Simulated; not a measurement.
# Al₂Si (singlet): geometry optimisation

Aim: relax a generated start of Al₂Si (singlet) and see which bonds hold.

Computed with an electronic-structure code, Gaussian basis. Level: RKS PBE0/def2-TZVP.

## Step 1: The starting structure

3 atoms, charge 0, spin multiplicity 1.

Atoms are counted from 1 here; the program's logs count them from 0.

Bond lengths: Al1–Al2 2.563 Å, Al2–Si3 2.348 Å. Angles: Al1–Al2–Si3 160.4°.

Geometry (Å):

```
atom     x (Å)     y (Å)     z (Å)
 Al1  -2.45566  -0.13987  -0.00177
 Al2   0.07255   0.27857   0.00234
 Si3   2.38311  -0.13870  -0.00056
```

The start was built by rule and, where that kept it together, relaxed with GFN2-xTB. Sticks and bond lists go by distance. 

## Step 2: The run

File in.yaml:

```yaml
crystal:
  periodic: [false, false, false]
  atoms:
    - {symbol: Al, position_ang: [-2.455657, -0.139869, -0.001771]}
    - {symbol: Al, position_ang: [0.072551, 0.278570, 0.002336]}
    - {symbol: Si, position_ang: [2.383106, -0.138700, -0.000565]}
basis:
  gaussian: {orbitals: def2-TZVP}
hamiltonian: {xc: pbe0}
relax: {f_tol: 0.004, max_steps: 80}
```

Launch:

```sh
$ dft run in.yaml --threads 1 --pin off --events-out ev --progress --plain --max-ram 2176MiB
```

The log of the run:

```text
Functional definition: PBE0
  name "PBE0"
  cite "Adamo & Barone, J. Chem. Phys. 110, 6158 (1999) doi:10.1063/1.478522"
  cite "Perdew, Burke & Ernzerhof, Phys. Rev. Lett. 77, 3865 (1996) doi:10.1103/PhysRevLett.77.3865"
  parent pbe
  parameter a = 0.25
  parameter kappa = 0.804
  parameter beta = 0.06672455060314922
  exchange = (1 - a)*pbe_x(kappa = kappa, mu = beta*pi^2/3) + a*exact_x
  correlation = pbe_c(beta = beta)
826 factors; their error is unknown
mean field evaluation 1: about -21048.2694 eV, gradient 3.7e1 eV
mean field evaluation 2: about -20936.9901 eV, gradient 1.2e2 eV
mean field evaluation 4: about -21054.2653 eV, gradient 2.3e1 eV
mean field evaluation 8: about -21054.5016 eV, gradient 2.3e1 eV
mean field evaluation 16: about -21057.8332 eV, gradient 1.2e-3 eV
mean field evaluation 32: about -21057.7696 eV, gradient 4.4e0 eV
mean field evaluation 64: about -21057.8425 eV, gradient 2.5e-8 eV
mean field evaluation 96: about -21057.8418 eV, gradient 2.0e-2 eV
mean field -21057.84245722 eV, -773.8614367844 hartree, gradient 4.6e-9 eV, S^2 0.000000; 6 other end points of the search recorded, 0 dependent functions left out
the calculation of the forces begins
reference -21057.84247970 eV, -773.8614376107 hartree; 20, 20 occupied and 91, 91 virtual orbitals, 826 factors
relax step   1: F+E_penalty+E_count = -21057.84245722 eV  Δ(F+E_penalty+E_count) = +0.000e0 eV  max|allowed force component| = 1.020e0 eV/Å  Δτ_max = 0.0000 Å  (445 SCF iters, accepted)
these checks for a lower state are left out or cut short: starts, cluster_reference, orbital_swaps, neighbouring_geometries, increment
826 factors; their error is unknown
mean field -21057.94278832 eV, -773.8651238845 hartree, gradient 7.7e-6 eV, S^2 0.000000; 0 other end points of the search recorded, 0 dependent functions left out
the calculation of the forces begins
reference -21057.94281108 eV, -773.8651247208 hartree; 20, 20 occupied and 91, 91 virtual orbitals, 826 factors
relax step   2: F+E_penalty+E_count = -21057.94278832 eV  Δ(F+E_penalty+E_count) = -1.003e-1 eV  max|allowed force component| = 1.856e-1 eV/Å  Δτ_max = 0.1136 Å  (49 SCF iters, accepted)
these checks for a lower state are left out or cut short: starts, cluster_reference, orbital_swaps, neighbouring_geometries, increment
826 factors; their error is unknown
mean field evaluation 128: about -21057.9468 eV, gradient 4.0e-6 eV
mean field -21057.94678655 eV, -773.8652708168 hartree, gradient 4.0e-6 eV, S^2 0.000000; 0 other end points of the search recorded, 0 dependent functions left out
the calculation of the forces begins
reference -21057.94680935 eV, -773.8652716545 hartree; 20, 20 occupied and 91, 91 virtual orbitals, 826 factors
relax step   3: F+E_penalty+E_count = -21057.94678655 eV  Δ(F+E_penalty+E_count) = -3.998e-3 eV  max|allowed force component| = 4.769e-2 eV/Å  Δτ_max = 0.0240 Å  (48 SCF iters, accepted)
these checks for a lower state are left out or cut short: starts, cluster_reference, orbital_swaps, neighbouring_geometries, increment
826 factors; their error is unknown
mean field -21057.94918468 eV, -773.8653589463 hartree, gradient 8.2e-7 eV, S^2 0.000000; 0 other end points of the search recorded, 0 dependent functions left out
the calculation of the forces begins
reference -21057.94920733 eV, -773.8653597786 hartree; 20, 20 occupied and 91, 91 virtual orbitals, 826 factors
relax step   4: F+E_penalty+E_count = -21057.94918468 eV  Δ(F+E_penalty+E_count) = -2.398e-3 eV  max|allowed force component| = 1.300e-2 eV/Å  Δτ_max = 0.0978 Å  (49 SCF iters, accepted)
these checks for a lower state are left out or cut short: starts, cluster_reference, orbital_swaps, neighbouring_geometries, increment
826 factors; their error is unknown
mean field -21057.94764930 eV, -773.8653025222 hartree, gradient 5.4e-6 eV, S^2 0.000000; 0 other end points of the search recorded, 0 dependent functions left out
the calculation of the forces begins
reference -21057.94767190 eV, -773.8653033526 hartree; 20, 20 occupied and 91, 91 virtual orbitals, 826 factors
relax step   5: F+E_penalty+E_count = -21057.94764930 eV  Δ(F+E_penalty+E_count) = +1.535e-3 eV  max|allowed force component| = 1.895e-1 eV/Å  Δτ_max = 0.1953 Å  (89 SCF iters, rejected (line search))
these checks for a lower state are left out or cut short: starts, cluster_reference, orbital_swaps, neighbouring_geometries, increment
826 factors; their error is unknown
mean field evaluation 160: about -21057.9504 eV, gradient 3.3e-4 eV
mean field -21057.95044530 eV, -773.8654052735 hartree, gradient 9.1e-6 eV, S^2 0.000000; 0 other end points of the search recorded, 0 dependent functions left out
the calculation of the forces begins
reference -21057.95046787 eV, -773.8654061027 hartree; 20, 20 occupied and 91, 91 virtual orbitals, 826 factors
relax step   6: F+E_penalty+E_count = -21057.95044530 eV  Δ(F+E_penalty+E_count) = -1.261e-3 eV  max|allowed force component| = 7.601e-3 eV/Å  Δτ_max = 0.0789 Å  (49 SCF iters, accepted)
these checks for a lower state are left out or cut short: starts, cluster_reference, orbital_swaps, neighbouring_geometries, increment
826 factors; their error is unknown
mean field -21057.95094118 eV, -773.8654234967 hartree, gradient 4.9e-11 eV, S^2 0.000000; 0 other end points of the search recorded, 0 dependent functions left out
the calculation of the forces begins
reference -21057.95096373 eV, -773.8654243251 hartree; 20, 20 occupied and 91, 91 virtual orbitals, 826 factors
relax step   7: F+E_penalty+E_count = -21057.95094118 eV  Δ(F+E_penalty+E_count) = -4.959e-4 eV  max|allowed force component| = 4.863e-2 eV/Å  Δτ_max = 0.0987 Å  (104 SCF iters, accepted)
these checks for a lower state are left out or cut short: starts, cluster_reference, orbital_swaps, neighbouring_geometries, increment
826 factors; their error is unknown
mean field -21057.95110404 eV, -773.8654294817 hartree, gradient 6.2e-11 eV, S^2 0.000000; 0 other end points of the search recorded, 0 dependent functions left out
the calculation of the forces begins
reference -21057.95112658 eV, -773.8654303098 hartree; 20, 20 occupied and 91, 91 virtual orbitals, 826 factors
relax step   8: F+E_penalty+E_count = -21057.95110404 eV  Δ(F+E_penalty+E_count) = -1.629e-4 eV  max|allowed force component| = 1.715e-2 eV/Å  Δτ_max = 0.0116 Å  (91 SCF iters, accepted)
these checks for a lower state are left out or cut short: starts, cluster_reference, orbital_swaps, neighbouring_geometries, increment
826 factors; their error is unknown
mean field evaluation 192: about -21057.8933 eV, gradient 3.8e-1 eV
mean field -21057.95117348 eV, -773.8654320336 hartree, gradient 4.2e-11 eV, S^2 0.000000; 0 other end points of the search recorded, 0 dependent functions left out
the calculation of the forces begins
reference -21057.95119601 eV, -773.8654328613 hartree; 20, 20 occupied and 91, 91 virtual orbitals, 826 factors
relax step   9: F+E_penalty+E_count = -21057.95117348 eV  Δ(F+E_penalty+E_count) = -6.944e-5 eV  max|allowed force component| = 1.254e-3 eV/Å  Δτ_max = 0.0132 Å  (98 SCF iters, accepted)
these checks for a lower state are left out or cut short: starts, cluster_reference, orbital_swaps, neighbouring_geometries, increment
826 factors; their error is unknown
mean field -21057.95118886 eV, -773.8654325986 hartree, gradient 3.1e-11 eV, S^2 0.000000; 0 other end points of the search recorded, 0 dependent functions left out
the calculation of the forces begins
reference -21057.95121138 eV, -773.8654334263 hartree; 20, 20 occupied and 91, 91 virtual orbitals, 826 factors
relax step  10: F+E_penalty+E_count = -21057.95118886 eV  Δ(F+E_penalty+E_count) = -1.537e-5 eV  max|allowed force component| = 9.954e-4 eV/Å  Δτ_max = 0.0123 Å  (97 SCF iters, accepted)
these checks for a lower state are left out or cut short: starts, cluster_reference, orbital_swaps, neighbouring_geometries, increment
826 factors; their error is unknown
mean field evaluation 224: about -21057.9512 eV, gradient 4.7e-9 eV
mean field -21057.95119035 eV, -773.8654326533 hartree, gradient 3.1e-11 eV, S^2 0.000000; 0 other end points of the search recorded, 0 dependent functions left out
the calculation of the forces begins
reference -21057.95121287 eV, -773.8654334810 hartree; 20, 20 occupied and 91, 91 virtual orbitals, 826 factors
relax step  11: F+E_penalty+E_count = -21057.95119035 eV  Δ(F+E_penalty+E_count) = -1.490e-6 eV  max|allowed force component| = 4.549e-4 eV/Å  Δτ_max = 0.0052 Å  (95 SCF iters, accepted)
826 factors; their error is unknown
mean field evaluation 256: about -21056.4002 eV, gradient 6.4e0 eV
mean field evaluation 288: about -21057.9451 eV, gradient 1.3e0 eV
mean field evaluation 320: about -21057.9512 eV, gradient 1.0e-4 eV
mean field -21057.95119035 eV, -773.8654326533 hartree, gradient 1.1e-10 eV, S^2 0.000000; 4 other end points of the search recorded, 0 dependent functions left out
the calculation of the forces begins
reference -21057.95121287 eV, -773.8654334810 hartree; 20, 20 occupied and 91, 91 virtual orbitals, 826 factors
Total energy: -21057.95121287 eV, -773.8654334810 hartree
Atom 0 at    -2.643930    -0.015382    -0.000782 Å, force    -0.000089    -0.000003    -0.000000 eV/Å
Atom 1 at     0.124387     0.000621     0.000036 Å, force     0.000455     0.000009     0.000000 eV/Å
Atom 2 at     2.519543     0.014762     0.000746 Å, force    -0.000365    -0.000005    -0.000000 eV/Å
Dipole moment:    -0.556881    -0.003268    -0.000165 e Å
```

It took 2.7 min on 1 thread of Arm Neoverse V1, shared host; peak memory 0.26 GiB.

Step by step: (the energy doesn't fall at every step)

```
step  energy from step 1 (eV)  largest force component (eV/Å)
   1                   0.0000                          1.0201
   2                  -0.1003                          0.1856
   3                  -0.1043                          0.0477
   4                  -0.1067                          0.0130
   5                  -0.1052                          0.1895
   6                  -0.1080                          0.0076
   7                  -0.1085                          0.0486
   8                  -0.1086                          0.0171
   9                  -0.1087                          0.0013
  10                  -0.1087                          0.0010
  11                  -0.1087                          0.0005
```

The force was under the threshold of 0.004 eV/Å already at step 9, but the program went on to step 11.

Distances of close pairs at the start and the end, largest changes first:

```
   bond  before (Å)  after (Å)  change (Å)
Al1–Al2       2.563      2.768      +0.206
Al2–Si3       2.348      2.395      +0.047
```

Mulliken charges at the end point, from the report:

```
atom  value (e)
 Al1       0.19
 Al2       0.00
 Si3      -0.19
```


## Step 3: What came out

```
                  quantity           value
                     steps              11
             energy gained        0.109 eV
shift from the start (rms)         0.240 Å
              total energy  -21057.9512 eV
             dipole moment          2.67 D
```

What this shows: Al1–Al2 went from 2.563 to 2.768 Å. No vibrations were run, so this is a stationary point, not a proven minimum, and this spin need not be the ground state's.
